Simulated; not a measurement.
# BPH (doublet): PBE, BLYP, r2SCAN, B97M-V, PBE0, B3LYP, wB97M-V, B2PLYP over vertical spin and charge gaps, def2-QZVPP, part 2 of 3

Gaussian basis; def2-QZVPP, all electrons in the functionals, frozen cores in the correlation of double hybrids and RPA. Earlier steps stand in the parts before.

**14. B97M-V, charge 0, doublet**

in.yaml reads:

```yaml
crystal:
  periodic: [false, false, false]
  atoms:
    - {symbol: B, position_ang: [0.000000, -0.102293, 1.246822]}
    - {symbol: P, position_ang: [0.000000, -0.002182, -0.452581]}
    - {symbol: H, position_ang: [0.000000, 1.164234, 0.534513]}
basis:
  gaussian: {orbitals: "def2-QZVPP.json"}
magnetization: {spin_polarized: true, initial_magnetization: 1}
hamiltonian: {xc: {name: B97M-V}}
```

Started as:

```console
dft run in.yaml --threads 1 --pin off --events-out ev --progress --plain --max-ram 2393MiB
```

The program printed (excerpt; [...] marks lines left out):

```text
Functional definition: B97M-V
  name "B97M-V"
  cite "Mardirossian & Head-Gordon, J. Chem. Phys. 142, 074111 (2015) doi:10.1063/1.4907719"
  cite "Becke, J. Chem. Phys. 107, 8554 (1997) doi:10.1063/1.475007"
  cite "Vydrov & Van Voorhis, J. Chem. Phys. 133, 244103 (2010) doi:10.1063/1.3521275"
  # Of w^i u^j: cxij and so on, Table III.
[...]
  gx(w, u) = cx00 + cx01*u + cx02*u^2 + (cx10 + cx11*u)*w
[...]
  gos(w, u) = cos00 + cos01*u + cos03*u^3 + cos10*w + cos32*w^3*u^2
[...]
      + integral(e_c_pw_mod_opposite_spin*gos(b97_w_opposite, b97_u_opposite)) + vv10(b, c)
601 factors; their error is unknown
[...]
mean field -9976.31855894 eV, -366.6229448496 hartree, gradient 8.3e-5 eV, S^2 0.767080; 0 other end points of the search recorded, 0 dependent functions left out
reference -9976.31860853 eV, -366.6229466720 hartree; 11, 10 occupied and 146, 147 virtual orbitals, 601 factors
Total energy: -9976.31860853 eV, -366.6229466720 hartree
```

Wall time 5.5 s (1 thread of Intel Xeon Platinum 8488C, shared host).

From the report: ⟨S²⟩ of the determinant 0.767 (pure doublet: 0.75).

**15. B97M-V, charge 0, quartet**

Changes to in.yaml since step 14:

```diff
@@ -8,3 +8,3 @@
   gaussian: {orbitals: "def2-QZVPP.json"}
-magnetization: {spin_polarized: true, initial_magnetization: 1}
+magnetization: {spin_polarized: true, initial_magnetization: 3}
 hamiltonian: {xc: {name: B97M-V}}
```

Same command.

The program printed (excerpt; [...] marks lines left out):

```text
Functional definition: B97M-V
  name "B97M-V"
  cite "Mardirossian & Head-Gordon, J. Chem. Phys. 142, 074111 (2015) doi:10.1063/1.4907719"
  cite "Becke, J. Chem. Phys. 107, 8554 (1997) doi:10.1063/1.475007"
  cite "Vydrov & Van Voorhis, J. Chem. Phys. 133, 244103 (2010) doi:10.1063/1.3521275"
  # Of w^i u^j: cxij and so on, Table III.
[...]
  gx(w, u) = cx00 + cx01*u + cx02*u^2 + (cx10 + cx11*u)*w
[...]
  gos(w, u) = cos00 + cos01*u + cos03*u^3 + cos10*w + cos32*w^3*u^2
[...]
      + integral(e_c_pw_mod_opposite_spin*gos(b97_w_opposite, b97_u_opposite)) + vv10(b, c)
601 factors; their error is unknown
[...]
mean field -9973.11971215 eV, -366.5053893983 hartree, gradient 7.7e-6 eV, S^2 3.759046; 4 other end points of the search recorded, 0 dependent functions left out
reference -9973.11976763 eV, -366.5053914370 hartree; 12, 9 occupied and 145, 148 virtual orbitals, 601 factors
Total energy: -9973.11976763 eV, -366.5053914370 hartree
```

Run time: 19 s. Hardware: 1 thread of Intel Xeon Platinum 8488C, shared host; peak memory 0.36 GiB.

From the report: ⟨S²⟩ of the determinant 3.759 (pure quartet: 3.75).

From charge 0, doublet: +73.8 kcal/mol.

**16. B97M-V, charge 1, singlet**

Changes to in.yaml since step 15:

```diff
@@ -8,3 +8,4 @@
   gaussian: {orbitals: "def2-QZVPP.json"}
-magnetization: {spin_polarized: true, initial_magnetization: 3}
+total_charge: 1
+magnetization: {spin_polarized: true, initial_magnetization: 0}
 hamiltonian: {xc: {name: B97M-V}}
```

The command is unchanged.

The program printed (excerpt; [...] marks lines left out):

```text
Functional definition: B97M-V
  name "B97M-V"
  cite "Mardirossian & Head-Gordon, J. Chem. Phys. 142, 074111 (2015) doi:10.1063/1.4907719"
  cite "Becke, J. Chem. Phys. 107, 8554 (1997) doi:10.1063/1.475007"
  cite "Vydrov & Van Voorhis, J. Chem. Phys. 133, 244103 (2010) doi:10.1063/1.3521275"
  # Of w^i u^j: cxij and so on, Table III.
[...]
  gx(w, u) = cx00 + cx01*u + cx02*u^2 + (cx10 + cx11*u)*w
[...]
  gos(w, u) = cos00 + cos01*u + cos03*u^3 + cos10*w + cos32*w^3*u^2
[...]
      + integral(e_c_pw_mod_opposite_spin*gos(b97_w_opposite, b97_u_opposite)) + vv10(b, c)
601 factors; their error is unknown
[...]
mean field -9966.42188383 eV, -366.2592487473 hartree, gradient 7.8e-6 eV, S^2 0.764262; 11 other end points of the search recorded, 0 dependent functions left out
reference -9966.42193661 eV, -366.2592506871 hartree; 10, 10 occupied and 147, 147 virtual orbitals, 601 factors
Total energy: -9966.42193661 eV, -366.2592506871 hartree
```

Wall time 59 s (1 thread of Intel Xeon Platinum 8488C, shared host); peak memory 0.37 GiB.

From the report: ⟨S²⟩ of the determinant 0.764 (pure singlet: 0.00). The determinant is far from a pure spin state, so its energy mixes those of several spin states (harmless only where they are near-degenerate, as at dissociation).

From charge 0, doublet: +228.2 kcal/mol.

**17. B97M-V, charge 1, triplet**

Changes to in.yaml since step 16:

```diff
@@ -9,3 +9,3 @@
 total_charge: 1
-magnetization: {spin_polarized: true, initial_magnetization: 0}
+magnetization: {spin_polarized: true, initial_magnetization: 2}
 hamiltonian: {xc: {name: B97M-V}}
```

The command is unchanged.

The program printed (excerpt; [...] marks lines left out):

```text
Functional definition: B97M-V
  name "B97M-V"
  cite "Mardirossian & Head-Gordon, J. Chem. Phys. 142, 074111 (2015) doi:10.1063/1.4907719"
  cite "Becke, J. Chem. Phys. 107, 8554 (1997) doi:10.1063/1.475007"
  cite "Vydrov & Van Voorhis, J. Chem. Phys. 133, 244103 (2010) doi:10.1063/1.3521275"
  # Of w^i u^j: cxij and so on, Table III.
[...]
  gx(w, u) = cx00 + cx01*u + cx02*u^2 + (cx10 + cx11*u)*w
[...]
  gos(w, u) = cos00 + cos01*u + cos03*u^3 + cos10*w + cos32*w^3*u^2
[...]
      + integral(e_c_pw_mod_opposite_spin*gos(b97_w_opposite, b97_u_opposite)) + vv10(b, c)
601 factors; their error is unknown
[...]
mean field -9966.61892831 eV, -366.2664899983 hartree, gradient 1.0e-5 eV, S^2 2.007715; 0 other end points of the search recorded, 0 dependent functions left out
reference -9966.61898331 eV, -366.2664920197 hartree; 11, 9 occupied and 146, 148 virtual orbitals, 601 factors
Total energy: -9966.61898331 eV, -366.2664920197 hartree
```

It took 6 s on 1 thread of Intel Xeon Platinum 8488C, shared host.

From the report: ⟨S²⟩ of the determinant 2.008 (pure triplet: 2.00).

From charge 0, doublet: +223.7 kcal/mol.

**18. PBE0, charge 0, doublet**

Changes to in.yaml since step 17:

```diff
@@ -8,4 +8,4 @@
   gaussian: {orbitals: "def2-QZVPP.json"}
-total_charge: 1
-magnetization: {spin_polarized: true, initial_magnetization: 2}
-hamiltonian: {xc: {name: B97M-V}}
+magnetization: {spin_polarized: true, initial_magnetization: 1}
+hamiltonian: {xc: {name: PBE0}}
+output: {orbitals: {seedname: orbitals}}
```

The command is unchanged.

The program printed (excerpt; [...] marks lines left out):

```text
Functional definition: PBE0
  name "PBE0"
  cite "Adamo & Barone, J. Chem. Phys. 110, 6158 (1999) doi:10.1063/1.478522"
  cite "Perdew, Burke & Ernzerhof, Phys. Rev. Lett. 77, 3865 (1996) doi:10.1103/PhysRevLett.77.3865"
  parent pbe
[...]
633 factors; their error is unknown
[...]
mean field -9973.80670560 eV, -366.5306359418 hartree, gradient 2.5e-5 eV, S^2 0.767781; 0 other end points of the search recorded, 0 dependent functions left out
reference -9973.80673113 eV, -366.5306368801 hartree; 11, 10 occupied and 146, 147 virtual orbitals, 633 factors
Total energy: -9973.80673113 eV, -366.5306368801 hartree
```

Wall time 2.6 s (1 thread of Intel Xeon Platinum 8488C, shared host); peak memory 0.25 GiB.

From the report: ⟨S²⟩ of the determinant 0.768 (pure doublet: 0.75).

**19. PBE0, charge 0, quartet**

Changes to in.yaml since step 18:

```diff
@@ -8,3 +8,3 @@
   gaussian: {orbitals: "def2-QZVPP.json"}
-magnetization: {spin_polarized: true, initial_magnetization: 1}
+magnetization: {spin_polarized: true, initial_magnetization: 3}
 hamiltonian: {xc: {name: PBE0}}
```

Same command.

The program printed (excerpt; [...] marks lines left out):

```text
Functional definition: PBE0
  name "PBE0"
  cite "Adamo & Barone, J. Chem. Phys. 110, 6158 (1999) doi:10.1063/1.478522"
  cite "Perdew, Burke & Ernzerhof, Phys. Rev. Lett. 77, 3865 (1996) doi:10.1103/PhysRevLett.77.3865"
  parent pbe
[...]
633 factors; their error is unknown
[...]
mean field -9970.66524515 eV, -366.4151893996 hartree, gradient 9.6e-6 eV, S^2 3.760461; 4 other end points of the search recorded, 0 dependent functions left out
reference -9970.66527468 eV, -366.4151904847 hartree; 12, 9 occupied and 145, 148 virtual orbitals, 633 factors
Total energy: -9970.66527468 eV, -366.4151904847 hartree
```

Run time: 11 s. Hardware: 1 thread of Intel Xeon Platinum 8488C, shared host; peak memory 0.36 GiB.

From the report: ⟨S²⟩ of the determinant 3.760 (pure quartet: 3.75).

From charge 0, doublet: +72.4 kcal/mol.

**20. PBE0, charge 1, singlet**

Changes to in.yaml since step 19:

```diff
@@ -8,3 +8,4 @@
   gaussian: {orbitals: "def2-QZVPP.json"}
-magnetization: {spin_polarized: true, initial_magnetization: 3}
+total_charge: 1
+magnetization: {spin_polarized: true, initial_magnetization: 0}
 hamiltonian: {xc: {name: PBE0}}
```

The command is unchanged.

The program printed (excerpt; [...] marks lines left out):

```text
Functional definition: PBE0
  name "PBE0"
  cite "Adamo & Barone, J. Chem. Phys. 110, 6158 (1999) doi:10.1063/1.478522"
  cite "Perdew, Burke & Ernzerhof, Phys. Rev. Lett. 77, 3865 (1996) doi:10.1103/PhysRevLett.77.3865"
  parent pbe
[...]
633 factors; their error is unknown
[...]
mean field -9963.94920733 eV, -366.1683795620 hartree, gradient 1.9e-6 eV, S^2 1.012907; 4 other end points of the search recorded, 0 dependent functions left out
reference -9963.94923540 eV, -366.1683805937 hartree; 10, 10 occupied and 147, 147 virtual orbitals, 633 factors
Total energy: -9963.94923540 eV, -366.1683805937 hartree
```

Run time: 19 s. Hardware: 1 thread of Intel Xeon Platinum 8488C, shared host; peak memory 0.35 GiB.

From the report: ⟨S²⟩ of the determinant 1.013 (pure singlet: 0.00). The determinant is far from a pure spin state, so its energy mixes those of several spin states (harmless only where they are near-degenerate, as at dissociation).

From charge 0, doublet: +227.3 kcal/mol.

**21. PBE0, charge 1, triplet**

Changes to in.yaml since step 20:

```diff
@@ -9,3 +9,3 @@
 total_charge: 1
-magnetization: {spin_polarized: true, initial_magnetization: 0}
+magnetization: {spin_polarized: true, initial_magnetization: 2}
 hamiltonian: {xc: {name: PBE0}}
```

Launched as before.

The program printed (excerpt; [...] marks lines left out):

```text
Functional definition: PBE0
  name "PBE0"
  cite "Adamo & Barone, J. Chem. Phys. 110, 6158 (1999) doi:10.1063/1.478522"
  cite "Perdew, Burke & Ernzerhof, Phys. Rev. Lett. 77, 3865 (1996) doi:10.1103/PhysRevLett.77.3865"
  parent pbe
[...]
633 factors; their error is unknown
[...]
mean field -9964.11889778 eV, -366.1746155711 hartree, gradient 3.5e-5 eV, S^2 2.006163; 0 other end points of the search recorded, 0 dependent functions left out
reference -9964.11892678 eV, -366.1746166367 hartree; 11, 9 occupied and 146, 148 virtual orbitals, 633 factors
Total energy: -9964.11892678 eV, -366.1746166367 hartree
```

It took 2.7 s on 1 thread of Intel Xeon Platinum 8488C, shared host; peak memory 0.25 GiB.

From the report: ⟨S²⟩ of the determinant 2.006 (pure triplet: 2.00).

From charge 0, doublet: +223.4 kcal/mol.

**22. B3LYP, charge 0, doublet**

in.yaml reads:

```yaml
crystal:
  periodic: [false, false, false]
  atoms:
    - {symbol: B, position_ang: [0.000000, -0.102293, 1.246822]}
    - {symbol: P, position_ang: [0.000000, -0.002182, -0.452581]}
    - {symbol: H, position_ang: [0.000000, 1.164234, 0.534513]}
basis:
  gaussian: {orbitals: "def2-QZVPP.json"}
magnetization: {spin_polarized: true, initial_magnetization: 1}
hamiltonian: {xc: {name: B3LYP}}
```

Launched as before.

The program printed (excerpt; [...] marks lines left out):

```text
Functional definition: B3LYP
  name "B3LYP"
  cite "Stephens, Devlin, Chabalowski & Frisch, J. Phys. Chem. 98, 11623 (1994) doi:10.1021/j100096a001"
  cite "Becke, Phys. Rev. A 38, 3098 (1988) doi:10.1103/PhysRevA.38.3098"
  cite "Lee, Yang & Parr, Phys. Rev. B 37, 785 (1988) doi:10.1103/PhysRevB.37.785"
  cite "Vosko, Wilk & Nusair, Can. J. Phys. 58, 1200 (1980) doi:10.1139/p80-159"
[...]
626 factors; their error is unknown
[...]
mean field -9978.96043937 eV, -366.7200321646 hartree, gradient 6.2e-5 eV, S^2 0.760370; 0 other end points of the search recorded, 0 dependent functions left out
reference -9978.96062939 eV, -366.7200391475 hartree; 11, 10 occupied and 146, 147 virtual orbitals, 626 factors
Total energy: -9978.96062939 eV, -366.7200391475 hartree
```

It took 2.5 s on 1 thread of Intel Xeon Platinum 8488C, shared host.

From the report: ⟨S²⟩ of the determinant 0.760 (pure doublet: 0.75).

**23. B3LYP, charge 0, quartet**

Changes to in.yaml since step 22:

```diff
@@ -8,3 +8,3 @@
   gaussian: {orbitals: "def2-QZVPP.json"}
-magnetization: {spin_polarized: true, initial_magnetization: 1}
+magnetization: {spin_polarized: true, initial_magnetization: 3}
 hamiltonian: {xc: {name: B3LYP}}
```

Same command.

The program printed (excerpt; [...] marks lines left out):

```text
Functional definition: B3LYP
  name "B3LYP"
  cite "Stephens, Devlin, Chabalowski & Frisch, J. Phys. Chem. 98, 11623 (1994) doi:10.1021/j100096a001"
  cite "Becke, Phys. Rev. A 38, 3098 (1988) doi:10.1103/PhysRevA.38.3098"
  cite "Lee, Yang & Parr, Phys. Rev. B 37, 785 (1988) doi:10.1103/PhysRevB.37.785"
  cite "Vosko, Wilk & Nusair, Can. J. Phys. 58, 1200 (1980) doi:10.1139/p80-159"
[...]
626 factors; their error is unknown
[...]
mean field -9975.70963766 eV, -366.6005674052 hartree, gradient 3.6e-6 eV, S^2 3.758560; 4 other end points of the search recorded, 0 dependent functions left out
reference -9975.70983266 eV, -366.6005745714 hartree; 12, 9 occupied and 145, 148 virtual orbitals, 626 factors
Total energy: -9975.70983266 eV, -366.6005745714 hartree
```

Run time: 11 s. Hardware: 1 thread of Intel Xeon Platinum 8488C, shared host; peak memory 0.35 GiB.

From the report: ⟨S²⟩ of the determinant 3.759 (pure quartet: 3.75).

From charge 0, doublet: +75.0 kcal/mol.

**24. B3LYP, charge 1, singlet**

Changes to in.yaml since step 23:

```diff
@@ -8,3 +8,4 @@
   gaussian: {orbitals: "def2-QZVPP.json"}
-magnetization: {spin_polarized: true, initial_magnetization: 3}
+total_charge: 1
+magnetization: {spin_polarized: true, initial_magnetization: 0}
 hamiltonian: {xc: {name: B3LYP}}
```

The command is unchanged.

The program printed (excerpt; [...] marks lines left out):

```text
Functional definition: B3LYP
  name "B3LYP"
  cite "Stephens, Devlin, Chabalowski & Frisch, J. Phys. Chem. 98, 11623 (1994) doi:10.1021/j100096a001"
  cite "Becke, Phys. Rev. A 38, 3098 (1988) doi:10.1103/PhysRevA.38.3098"
  cite "Lee, Yang & Parr, Phys. Rev. B 37, 785 (1988) doi:10.1103/PhysRevB.37.785"
  cite "Vosko, Wilk & Nusair, Can. J. Phys. 58, 1200 (1980) doi:10.1139/p80-159"
[...]
626 factors; their error is unknown
[...]
mean field -9969.09650645 eV, -366.3575393156 hartree, gradient 8.8e-6 eV, S^2 1.008997; 4 other end points of the search recorded, 0 dependent functions left out
reference -9969.09670450 eV, -366.3575465939 hartree; 10, 10 occupied and 147, 147 virtual orbitals, 626 factors
Total energy: -9969.09670450 eV, -366.3575465939 hartree
```

Run time: 20 s. Hardware: 1 thread of Intel Xeon Platinum 8488C, shared host; peak memory 0.36 GiB.

From the report: ⟨S²⟩ of the determinant 1.009 (pure singlet: 0.00). The determinant is far from a pure spin state, so its energy mixes those of several spin states (harmless only where they are near-degenerate, as at dissociation).

From charge 0, doublet: +227.5 kcal/mol.

**25. B3LYP, charge 1, triplet**

Changes to in.yaml since step 24:

```diff
@@ -9,3 +9,3 @@
 total_charge: 1
-magnetization: {spin_polarized: true, initial_magnetization: 0}
+magnetization: {spin_polarized: true, initial_magnetization: 2}
 hamiltonian: {xc: {name: B3LYP}}
```

Same command.

The program printed (excerpt; [...] marks lines left out):

```text
Functional definition: B3LYP
  name "B3LYP"
  cite "Stephens, Devlin, Chabalowski & Frisch, J. Phys. Chem. 98, 11623 (1994) doi:10.1021/j100096a001"
  cite "Becke, Phys. Rev. A 38, 3098 (1988) doi:10.1103/PhysRevA.38.3098"
  cite "Lee, Yang & Parr, Phys. Rev. B 37, 785 (1988) doi:10.1103/PhysRevB.37.785"
  cite "Vosko, Wilk & Nusair, Can. J. Phys. 58, 1200 (1980) doi:10.1139/p80-159"
[...]
626 factors; their error is unknown
[...]
mean field -9969.24052916 eV, -366.3628320528 hartree, gradient 4.6e-5 eV, S^2 2.004367; 0 other end points of the search recorded, 0 dependent functions left out
reference -9969.24072769 eV, -366.3628393486 hartree; 11, 9 occupied and 146, 148 virtual orbitals, 626 factors
Total energy: -9969.24072769 eV, -366.3628393486 hartree
```

Wall time 2.9 s (1 thread of Intel Xeon Platinum 8488C, shared host).

From the report: ⟨S²⟩ of the determinant 2.004 (pure triplet: 2.00).

From charge 0, doublet: +224.1 kcal/mol.

[end of part 2 of 3]
